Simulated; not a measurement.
# Diethylamine (C₄H₁₁N): reading failed and doubtful runs

Aim: try 3 inputs for diethylamine (C₄H₁₁N) as typed, read how each ends, and find what has to change.

Computed with an electronic-structure code, Gaussian basis. Level: the settings change from run to run.

## (1) The molecule

The structure was relaxed beforehand with PBE0-D4 in a triple-zeta def2 set.

16 atoms, charge 0, spin multiplicity 1.

Atoms are counted from 1 here; the program's logs count them from 0.

Bond lengths: C1–C2 1.524 Å, C1–H6 1.093 Å, C1–H7 1.092 Å, C1–H8 1.094 Å, C2–N3 1.449 Å, C2–H9 1.096 Å, C2–H10 1.095 Å, N3–C4 1.448 Å, N3–H11 1.014 Å, C4–C5 1.514 Å, C4–H12 1.096 Å, C4–H13 1.103 Å, C5–H14 1.092 Å, C5–H15 1.092 Å, C5–H16 1.094 Å. Angles: C2–C1–H6 110.7°, C2–C1–H7 111.9°, C2–C1–H8 110.9°, H6–C1–H7 107.6°, H6–C1–H8 107.7°, H7–C1–H8 107.9°, C1–C2–N3 116.5°, C1–C2–H9 109.4°, C1–C2–H10 109.2°, N3–C2–H9 107.5°, N3–C2–H10 107.6°, H9–C2–H10 106.1°, C2–N3–C4 115.4°, C2–N3–H11 110.1°, C4–N3–H11 109.8°, N3–C4–C5 110.7°, N3–C4–H12 107.4°, N3–C4–H13 113.6° and more.

## (2) Try 1

in.yaml

```yaml
crystal:
  periodic: [false, false, false]
  atoms:
    - {symbol: C, position_ang: [-1.656078, -0.396987, -1.144375]}
    - {symbol: C, position_ang: [-0.666198, -1.327349, -0.494170]}
    - {symbol: N, position_ang: [0.156073, -0.655411, 0.567036]}
    - {symbol: C, position_ang: [0.775471, 0.484635, 0.288611]}
    - {symbol: C, position_ang: [1.405851, 1.152838, 1.526944]}
    - {symbol: H, position_ang: [-2.255251, -0.948215, -1.893395]}
    - {symbol: H, position_ang: [-1.344820, 0.601968, -1.528230]}
    - {symbol: H, position_ang: [-2.078727, -0.196874, -0.105423]}
    - {symbol: H, position_ang: [0.234180, -1.636446, -1.118685]}
    - {symbol: H, position_ang: [-0.827385, -1.927164, -0.089044]}
    - {symbol: H, position_ang: [-0.256913, -0.237718, 1.289627]}
    - {symbol: H, position_ang: [1.614622, 0.173412, -0.709201]}
    - {symbol: H, position_ang: [-0.004249, 1.460692, -0.551375]}
    - {symbol: H, position_ang: [2.262873, 0.478971, 1.753595]}
    - {symbol: H, position_ang: [2.227379, 2.172330, 1.224988]}
    - {symbol: H, position_ang: [0.960881, 1.577253, 1.849262]}
basis:
  gaussian: {orbitals: LANL2DZ, fitting: {mean_field: cc-pVTZ-jkfit}}
magnetization: {spin_polarized: true, initial_magnetization: 2}
hamiltonian: {xc: {name: PBEsol}, dispersion: d3bjatm}
scf: {lower_state_search: full}
```

The run is started by

```console
> dft run in.yaml --threads 4 --pin off --events-out ev --progress --plain --max-ram 10444MiB
```

The log of the run:

```text
Error: <dir> can't be read: No such file or directory (os error 2)
```

Wall time 0.05 s (4 threads of Arm Neoverse V2, shared host).

**Diagnosis.** The program refused the input before any cycle. It says: «<dir> can't be read: No such file or directory (os error 2)» No basis of that name is known. What to do: name a listed orbital basis. The input also asks for charge 0 and multiplicity 3, not those of the species named; set them back first. Its coordinates are also moved off the relaxed structure.

## (3) Try 2

in.yaml

```yaml
crystal:
  periodic: [false, false, false]
  atoms:
    - {symbol: C, position_ang: [-3.764630, -1.085608, -2.659836]}
    - {symbol: C, position_ang: [-1.331371, -2.802308, -1.117387]}
    - {symbol: N, position_ang: [0.219295, -1.284229, 1.218042]}
    - {symbol: C, position_ang: [1.871471, 1.285457, 0.315918]}
    - {symbol: C, position_ang: [3.542122, 2.576647, 2.892995]}
    - {symbol: H, position_ang: [-4.841008, -2.446457, -4.325553]}
    - {symbol: H, position_ang: [-2.918660, 0.875113, -3.761444]}
    - {symbol: H, position_ang: [-5.447377, -0.383794, -1.088037]}
    - {symbol: H, position_ang: [0.309609, -3.502287, -2.739499]}
    - {symbol: H, position_ang: [-2.253157, -4.822991, -0.185968]}
    - {symbol: H, position_ang: [-1.198381, -0.737865, 2.850383]}
    - {symbol: H, position_ang: [3.426333, 0.582894, -1.388979]}
    - {symbol: H, position_ang: [0.500078, 3.016837, -0.689401]}
    - {symbol: H, position_ang: [5.010092, 0.936794, 3.854580]}
    - {symbol: H, position_ang: [4.845509, 4.476145, 2.209715]}
    - {symbol: H, position_ang: [2.030052, 3.315673, 4.614494]}
basis:
  gaussian: {orbitals: "6-31++G**", nuclear_model: gaussian}
magnetization: {spin_polarized: true, initial_magnetization: 2}
hamiltonian: {xc: {name: LC-wPBE}}
scf: {lower_state_search: off}
output: {forces: true}
```

Launched as before.

The log of the run:

```text
Functional definition: LC-wPBE
  name "LC-wPBE"
  cite "Vydrov & Scuseria, J. Chem. Phys. 125, 234109 (2006) doi:10.1063/1.2409292"
  cite "Heyd & Scuseria, J. Chem. Phys. 120, 7274 (2004) doi:10.1063/1.1668634"
  cite "Ernzerhof & Perdew, J. Chem. Phys. 109, 3313 (1998) doi:10.1063/1.476928"
  cite "Perdew, Burke & Ernzerhof, Phys. Rev. Lett. 77, 3865 (1996) doi:10.1103/PhysRevLett.77.3865"
  parent pbe
  parameter omega = 0.4/bohr
  exchange = pbe_x_sr(omega) + exact_x_lr(omega)
  correlation = pbe_c
these checks for a lower state are left out or cut short: stability, starts, cluster_reference, orbital_swaps, neighbouring_geometries, increment
1666 factors; their error is unknown
607 factors; integrals over basis functions are off by at most 9.0e-5 eV
mean field evaluation 1: about -5704.3067 eV, gradient 6.5e1 eV
mean field evaluation 2: about -5379.3030 eV, gradient 1.3e2 eV
mean field evaluation 4: about -5718.2413 eV, gradient 4.7e1 eV
mean field evaluation 8: about -5742.5945 eV, gradient 8.8e0 eV
mean field evaluation 16: about -5753.5582 eV, gradient 9.3e-1 eV
mean field -5753.52203526 eV, -211.4380349186 hartree, gradient 6.1e-6 eV, S^2 10.684112; 0 other end points of the search recorded, 0 dependent functions left out
the calculation of the forces begins
reference -5753.52203532 eV, -211.4380349208 hartree; 22, 20 occupied and 139, 141 virtual orbitals, 1666 factors
Total energy: -5753.52203532 eV, -211.4380349208 hartree
Atom 0 at    -3.764630    -1.085608    -2.659836 Å, force    -0.386030     0.336840    -0.210875 eV/Å
Atom 1 at    -1.331371    -2.802308    -1.117387 Å, force     0.083957    -0.546321    -0.195193 eV/Å
Atom 2 at     0.219295    -1.284229     1.218042 Å, force    -0.315374     0.152413     0.347901 eV/Å
Atom 3 at     1.871471     1.285457     0.315918 Å, force     0.046256     0.166612    -0.488107 eV/Å
Atom 4 at     3.542122     2.576647     2.892995 Å, force     0.108893     0.006465     0.403286 eV/Å
Atom 5 at    -4.841008    -2.446457    -4.325553 Å, force     0.229058     0.232865     0.327857 eV/Å
Atom 6 at    -2.918660     0.875113    -3.761444 Å, force    -0.162587    -0.419792     0.243130 eV/Å
Atom 7 at    -5.447377    -0.383794    -1.088037 Å, force     0.364575    -0.152644    -0.316273 eV/Å
Atom 8 at     0.309609    -3.502287    -2.739499 Å, force    -0.322866     0.141666     0.349286 eV/Å
Atom 9 at    -2.253157    -4.822991    -0.185968 Å, force     0.208204     0.418520    -0.179533 eV/Å
Atom 10 at    -1.198381    -0.737865     2.850383 Å, force     0.328630    -0.124103    -0.375452 eV/Å
Atom 11 at     3.426333     0.582894    -1.388979 Å, force    -0.317883     0.160011     0.359059 eV/Å
Atom 12 at     0.500078     3.016837    -0.689401 Å, force     0.283506    -0.334874     0.200288 eV/Å
Atom 13 at     5.010092     0.936794     3.854580 Å, force    -0.308921     0.375427    -0.207056 eV/Å
Atom 14 at     4.845509     4.476145     2.209715 Å, force    -0.178291    -0.267467     0.109312 eV/Å
Atom 15 at     2.030052     3.315673     4.614494 Å, force     0.338873    -0.145619    -0.367629 eV/Å
Dipole moment:     0.064754     0.098331     0.075646 e Å
Checks for a lower state left out: stability, starts, cluster_reference, orbital_swaps, neighbouring_geometries, increment
```

Wall time 3.7 s (4 threads of Arm Neoverse V2, shared host); peak memory 0.31 GiB.

What is wrong: The run converged, but a converged run isn't a right one. The geometry is stretched to more than twice its size. The shortest distance is 2.23 Å (N3–H11), against 1.01 Å in the relaxed molecule. It also asks for charge 0 and multiplicity 3, another species or state than the molecule above. Its energy is no property of the relaxed molecule. To mend it, use the relaxed coordinates, and set charge and spin to those of the species named.

## (4) Try 3

in.yaml

```yaml
crystal:
  periodic: [false, false, false]
  atoms:
    - {symbol: C, position_ang: [-1.197837, -0.296075, -0.846311]}
    - {symbol: C, position_ang: [-0.423618, -0.764266, -0.355532]}
    - {symbol: N, position_ang: [0.059808, -0.408618, 0.332193]}
    - {symbol: C, position_ang: [0.510401, 0.350579, 0.100519]}
    - {symbol: C, position_ang: [0.966033, 0.702722, 0.920498]}
    - {symbol: H, position_ang: [-1.320275, -0.667216, -1.179696]}
    - {symbol: H, position_ang: [-0.928665, 0.278445, -1.196823]}
    - {symbol: H, position_ang: [-1.733256, -0.122116, -0.296737]}
    - {symbol: H, position_ang: [0.084439, -1.114364, -0.747136]}
    - {symbol: H, position_ang: [-0.716914, -1.315361, -0.050718]}
    - {symbol: H, position_ang: [-0.326831, -0.201236, 0.777377]}
    - {symbol: H, position_ang: [0.934455, 0.185466, -0.378813]}
    - {symbol: H, position_ang: [0.159116, 0.822774, -0.219355]}
    - {symbol: H, position_ang: [1.366389, 0.298071, 1.226457]}
    - {symbol: H, position_ang: [1.541753, 1.220767, 0.602649]}
    - {symbol: H, position_ang: [0.645926, 0.904274, 1.468248]}
basis:
  gaussian: {orbitals: def2-TZVPP}
total_charge: 1
magnetization: {spin_polarized: true, initial_magnetization: 1}
hamiltonian: {xc: {name: B97M-V}}
```

Launched as before.

The log of the run:

```text
Functional definition: B97M-V
  name "B97M-V"
  cite "Mardirossian & Head-Gordon, J. Chem. Phys. 142, 074111 (2015) doi:10.1063/1.4907719"
  cite "Becke, J. Chem. Phys. 107, 8554 (1997) doi:10.1063/1.475007"
  cite "Vydrov & Van Voorhis, J. Chem. Phys. 133, 244103 (2010) doi:10.1063/1.3521275"
  # Of w^i u^j: cxij and so on, Table III.
  parameter cx00 = 1.000
  parameter cx01 = 1.308
  parameter cx02 = 1.901
  parameter cx10 = 0.416
  parameter cx11 = 3.070
  parameter css00 = 1.000
  parameter css02 = -1.855
  parameter css10 = -5.668
  parameter css32 = -20.497
  parameter css42 = -20.364
  parameter cos00 = 1.000
  parameter cos01 = 1.573
  parameter cos03 = -6.298
  parameter cos10 = 2.535
  parameter cos32 = -6.427
  parameter b = 6.0
  parameter c = 0.01
  gx(w, u) = cx00 + cx01*u + cx02*u^2 + (cx10 + cx11*u)*w
  gss(w, u) = css00 + css02*u^2 + css10*w + (css32*w^3 + css42*w^4)*u^2
  gos(w, u) = cos00 + cos01*u + cos03*u^3 + cos10*w + cos32*w^3*u^2
  exchange = spin_sum(e_x_unif_s*gx(b97_w, b97_u_x))
  correlation = spin_sum(e_c_pw_mod_same_spin*gss(b97_w, b97_u_same))
      + integral(e_c_pw_mod_opposite_spin*gos(b97_w_opposite, b97_u_opposite)) + vv10(b, c)
1524 factors; their error is unknown
mean field evaluation 1: about -5604.7598 eV, gradient 1.5e2 eV
mean field evaluation 2: about -5498.0969 eV, gradient 2.1e2 eV
mean field evaluation 4: about -5668.5241 eV, gradient 1.8e1 eV
mean field evaluation 8: about -5669.4993 eV, gradient 4.1e-1 eV
mean field evaluation 16: about -5669.4857 eV, gradient 3.1e-4 eV
mean field -5669.48565796 eV, -208.3497550147 hartree, gradient 2.8e-5 eV, S^2 0.751764; 0 other end points of the search recorded, 0 dependent functions left out
reference -5669.48571092 eV, -208.3497569610 hartree; 21, 20 occupied and 288, 289 virtual orbitals, 1524 factors
Total energy: -5669.48571092 eV, -208.3497569610 hartree
```

Wall time 21 s (4 threads of Arm Neoverse V2, shared host); peak memory 0.76 GiB.

**Diagnosis.** It ended without an error, which proves nothing about the input. The geometry is squeezed well below its size. The shortest distance is 0.51 Å (C1–H6), against 1.01 Å in the relaxed molecule. It also asks for charge 1 and multiplicity 2, another species or state than the molecule above. Its energy is no property of the relaxed molecule. Cure: use the relaxed coordinates, and set charge and spin to those of the species named.

## (5) How the tries ended

| try | level | ended | cause | time |
| --- | --- | --- | --- | --- |
| 1 | PBEsol/LANL2DZ | refused | no basis of that name is known | 0.05 s |
| 2 | LC-wPBE/6-31++G** | converged | the geometry is stretched to more than twice its size | 3.7 s |
| 3 | B97M-V/def2-TZVPP | converged | the geometry is squeezed well below its size | 21 s |

In words: 1 refused, 2 converged. A refusal costs next to no computing time. The dangerous case is the input that converges on a wrong geometry, charge, spin, basis or grid: often only a look at the input shows it.
